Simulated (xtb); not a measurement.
xtb input (GFN2-xTB):

```bash
xtb mol.xyz --gfn 2 --sp --chrg 1 --uhf 0
```
mol.xyz:
```
4

C     -0.00000000    -0.00000000    -0.00000000
H      0.00360111     1.07859343    -0.02702022
H      0.93257816    -0.54247981     0.01097634
H     -0.93617928    -0.53611362     0.01604388
```

Output:

```
-----------------------------------------------------------
     |                   =====================                   |
     |                           x T B                           |
     |                   =====================                   |
     |                         S. Grimme                         |
     |          Mulliken Center for Theoretical Chemistry        |
     |                    University of Bonn                     |
      -----------------------------------------------------------

   xtb is free software: you can redistribute it and/or modify it under
   the terms of the GNU Lesser General Public License as published by
   the Free Software Foundation, either version 3 of the License, or
   (at your option) any later version.

   xtb is distributed in the hope that it will be useful,
   but WITHOUT ANY WARRANTY; without even the implied warranty of
   MERCHANTABILITY or FITNESS FOR A PARTICULAR PURPOSE.  See the
   GNU Lesser General Public License for more details.

   Cite this work as:
   * C. Bannwarth, E. Caldeweyher, S. Ehlert, A. Hansen, P. Pracht,
     J. Seibert, S. Spicher, S. Grimme, WIREs Comput. Mol. Sci., 2020, 11,
     e01493. DOI: 10.1002/wcms.1493

   for GFN2-xTB:
   * C. Bannwarth, S. Ehlert and S. Grimme., J. Chem. Theory Comput., 2019,
     15, 1652-1671. DOI: 10.1021/acs.jctc.8b01176
   for GFN1-xTB:
   * S. Grimme, C. Bannwarth, P. Shushkov, J. Chem. Theory Comput., 2017,
     13, 1989-2009. DOI: 10.1021/acs.jctc.7b00118
   for GFN0-xTB:
   * P. Pracht, E. Caldeweyher, S. Ehlert, S. Grimme, ChemRxiv, 2019, preprint.
     DOI: 10.26434/chemrxiv.8326202.v1
   for GFN-FF:
   * S. Spicher and S. Grimme, Angew. Chem. Int. Ed., 2020, 59, 15665-15673.
     DOI: 10.1002/anie.202004239

   for ALPB and GBSA implicit solvation:
   * S. Ehlert, M. Stahn, S. Spicher, S. Grimme, J. Chem. Theory Comput.,
     2021, 17, 4250-4261. DOI: 10.1021/acs.jctc.1c00471

   for ddCOSMO and CPCM-X implicit solvation:
   * M. Stahn, S. Ehlert, S. Grimme, J. Phys. Chem. A,
     2023, XX, XXXX-XXXX. DOI: 10.1021/acs.jpca.3c04382

   for DFT-D4:
   * E. Caldeweyher, C. Bannwarth and S. Grimme, J. Chem. Phys., 2017,
     147, 034112. DOI: 10.1063/1.4993215
   * E. Caldeweyher, S. Ehlert, A. Hansen, H. Neugebauer, S. Spicher,
     C. Bannwarth and S. Grimme, J. Chem. Phys., 2019, 150, 154122.
     DOI: 10.1063/1.5090222
   * E. Caldeweyher, J.-M. Mewes, S. Ehlert and S. Grimme, Phys. Chem. Chem. Phys.
     2020, 22, 8499-8512. DOI: 10.1039/D0CP00502A

   for sTDA-xTB:
   * S. Grimme and C. Bannwarth, J. Chem. Phys., 2016, 145, 054103.
     DOI: 10.1063/1.4959605

   in the mass-spec context:
   * V. Asgeirsson, C. Bauer and S. Grimme, Chem. Sci., 2017, 8, 4879.
     DOI: 10.1039/c7sc00601b
   * J. Koopman and S. Grimme, ACS Omega 2019, 4, 12, 15120-15133.
     DOI: 10.1021/acsomega.9b02011

   for metadynamics refer to:
   * S. Grimme, J. Chem. Theory Comput., 2019, 155, 2847-2862
     DOI: 10.1021/acs.jctc.9b00143

   for SPH calculations refer to:
   * S. Spicher and S. Grimme, J. Chem. Theory Comput., 2021, 17, 1701-1714
     DOI: 10.1021/acs.jctc.0c01306

   for ONIOM refer to:
   * C. Plett, A. Katbashev, S. Ehlert, S. Grimme, M. Bursch,
     Phys. Chem. Chem. Phys., 2023, 25, 17860-17868. DOI: 10.1039/D3CP02178E

   for DIPRO refer to:
   * J. Kohn, N. Gildemeister, S. Grimme, D. Fazzi, A. Hansen,
     J. Chem. Phys., 2023, just accepted.

   for PTB refer to:
   * S. Grimme, M. Mueller, A. Hansen, J. Chem. Phys., 2023, 158, 124111.
     DOI: 10.1063/5.0137838

   with help from (in alphabetical order)
   P. Atkinson, C. Bannwarth, F. Bohle, G. Brandenburg, E. Caldeweyher
   M. Checinski, S. Dohm, S. Ehlert, S. Ehrlich, I. Gerasimov, C. Hölzer
   A. Katbashev, J. Kohn, J. Koopman, C. Lavigne, S. Lehtola, F. März, M. Müller,
   F. Musil, H. Neugebauer, J. Pisarek, C. Plett, P. Pracht, F. Pultar,
   J. Seibert, P. Shushkov, S. Spicher, M. Stahn, M. Steiner, T. Strunk,
   J. Stückrath, T. Rose, and J. Unsleber

   ID    Z sym.   atoms
    1    6 C      1
    2    1 H      2-4

           -------------------------------------------------
          |                Calculation Setup                |
           -------------------------------------------------

           -------------------------------------------------
          |                 G F N 2 - x T B                 |
           -------------------------------------------------

        Reference                      10.1021/acs.jctc.8b01176
      * Hamiltonian:
        H0-scaling (s, p, d)           1.850000    2.230000    2.230000
        zeta-weighting                 0.500000
      * Dispersion:
        s8                             2.700000
        a1                             0.520000
        a2                             5.000000
        s9                             5.000000
      * Repulsion:
        kExp                           1.500000    1.000000
        rExp                           1.000000
      * Coulomb:
        alpha                          2.000000
        third order                    shell-resolved
        anisotropic                    true
        a3                             3.000000
        a5                             4.000000
        cn-shift                       1.200000
        cn-exp                         4.000000
        max-rad                        5.000000

          ...................................................
          :                      SETUP                      :
          :.................................................:
          :  # basis functions                   7          :
          :  # atomic orbitals                   7          :
          :  # shells                            5          :
          :  # electrons                         6          :
          :  max. iterations                   250          :
          :  Hamiltonian                  GFN2-xTB          :
          :  restarted?                      false          :
          :  GBSA solvation                  false          :
          :  PC potential                    false          :
          :  electronic temp.          300.0000000     K    :
          :  accuracy                    1.0000000          :
          :  -> integral cutoff          0.2500000E+02      :
          :  -> integral neglect         0.1000000E-07      :
          :  -> SCF convergence          0.1000000E-05 Eh   :
          :  -> wf. convergence          0.1000000E-03 e    :
          :  Broyden damping             0.4000000          :
          :  net charge                          1          :
          :  unpaired electrons                  0          :
          ...................................................

 iter      E             dE          RMSdq      gap      omega  full diag
   1     -3.0628799 -0.306288E+01  0.118E+01    3.10       0.0  T
   2     -3.0725185 -0.963863E-02  0.721E+00    2.56       1.0  T
   3     -3.0728308 -0.312319E-03  0.538E-01    2.14       1.0  T
   4     -3.0732987 -0.467848E-03  0.168E-01    2.26       1.0  T
   5     -3.0732652  0.334174E-04  0.131E-01    2.22       1.0  T
   6     -3.0733087 -0.434949E-04  0.161E-03    2.25      31.1  T
   7     -3.0733087 -0.447399E-08  0.440E-05    2.25    1137.0  T
   8     -3.0733087 -0.133626E-11  0.170E-05    2.25    2938.5  T

   *** convergence criteria satisfied after 8 iterations ***

         #    Occupation            Energy/Eh            Energy/eV
      -------------------------------------------------------------
         1        2.0000           -0.9535279             -25.9468
         2        2.0000           -0.8455500             -23.0086
         3        2.0000           -0.8455500             -23.0086 (HOMO)
         4                         -0.7628888             -20.7593 (LUMO)
         5                         -0.2192874              -5.9671
         6                         -0.0624838              -1.7003
         7                         -0.0624838              -1.7003
      -------------------------------------------------------------
                  HL-Gap            0.0826612 Eh            2.2493 eV
             Fermi-level           -0.8042194 Eh          -21.8839 eV

 SCC (total)                   0 d,  0 h,  0 min,  0.002 sec
 SCC setup                      ...        0 min,  0.000 sec (  7.237%)
 Dispersion                     ...        0 min,  0.000 sec (  1.595%)
 classical contributions        ...        0 min,  0.000 sec (  0.883%)
 integral evaluation            ...        0 min,  0.000 sec (  8.220%)
 iterations                     ...        0 min,  0.001 sec ( 60.452%)
 molecular gradient             ...        0 min,  0.000 sec ( 12.775%)
 printout                       ...        0 min,  0.000 sec (  8.101%)

         :::::::::::::::::::::::::::::::::::::::::::::::::::::
         ::                     SUMMARY                     ::
         :::::::::::::::::::::::::::::::::::::::::::::::::::::
         :: total energy              -3.018389958960 Eh    ::
         :: gradient norm              0.025629446318 Eh/a0 ::
         :: HOMO-LUMO gap              2.249325763137 eV    ::
         ::.................................................::
         :: SCC energy                -3.073308732789 Eh    ::
         :: -> isotropic ES            0.158281306403 Eh    ::
         :: -> anisotropic ES         -0.023250169063 Eh    ::
         :: -> anisotropic XC          0.016056365501 Eh    ::
         :: -> dispersion             -0.000208870866 Eh    ::
         :: repulsion energy           0.054918773828 Eh    ::
         :: add. restraining           0.000000000000 Eh    ::
         :: total charge               1.000000000000 e     ::
         :::::::::::::::::::::::::::::::::::::::::::::::::::::

           -------------------------------------------------
          |                Property Printout                |
           -------------------------------------------------

    * Orbital Energies and Occupations

         #    Occupation            Energy/Eh            Energy/eV
      -------------------------------------------------------------
         1        2.0000           -0.9535279             -25.9468
         2        2.0000           -0.8455500             -23.0086
         3        2.0000           -0.8455500             -23.0086 (HOMO)
         4                         -0.7628888             -20.7593 (LUMO)
         5                         -0.2192874              -5.9671
         6                         -0.0624838              -1.7003
         7                         -0.0624838              -1.7003
      -------------------------------------------------------------
                  HL-Gap            0.0826612 Eh            2.2493 eV
             Fermi-level           -0.8042194 Eh          -21.8839 eV

     #   Z          covCN         q      C6AA      α(0)
     1   6 C        2.777     0.100    25.772     8.315
     2   1 H        0.926     0.300     0.708     1.316
     3   1 H        0.926     0.300     0.708     1.316
     4   1 H        0.926     0.300     0.708     1.316

 Mol. C6AA /au·bohr⁶  :         57.745973
 Mol. C8AA /au·bohr⁸  :       1301.097732
 Mol. α(0) /au        :         12.262881

Wiberg/Mayer (AO) data.
largest (>0.10) Wiberg bond orders for each atom

 ---------------------------------------------------------------------------
     #   Z sym  total        # sym  WBO       # sym  WBO       # sym  WBO
 ---------------------------------------------------------------------------
     1   6 C    2.728 --     2 H    0.909     3 H    0.909     4 H    0.909
     2   1 H    0.910 --     1 C    0.909
     3   1 H    0.910 --     1 C    0.909
     4   1 H    0.910 --     1 C    0.909
 ---------------------------------------------------------------------------
Note: The following floating-point exceptions are signalling: IEEE_DENORMAL
normal termination of xtb

Topologies differ in total number of bonds
Writing topology from bond orders to xtbtopo.mol

molecular dipole:
                 x           y           z       tot (Debye)
 q only:       -0.000      -0.000       0.000
   full:       -0.000      -0.000       0.000       0.000
molecular quadrupole (traceless):
                xx          xy          yy          xz          yz          zz
 q only:        0.936      -0.000       0.934      -0.008      -0.070      -1.869
  q+dip:        1.446      -0.000       1.444      -0.012      -0.109      -2.890
   full:        0.545      -0.000       0.544      -0.005      -0.041      -1.090

           -------------------------------------------------
          | TOTAL ENERGY               -3.018389958960 Eh   |
          | GRADIENT NORM               0.025629446318 Eh/α |
          | HOMO-LUMO GAP               2.249325763137 eV   |
           -------------------------------------------------

------------------------------------------------------------------------
------------------------------------------------------------------------
 total:
 SCF:
```
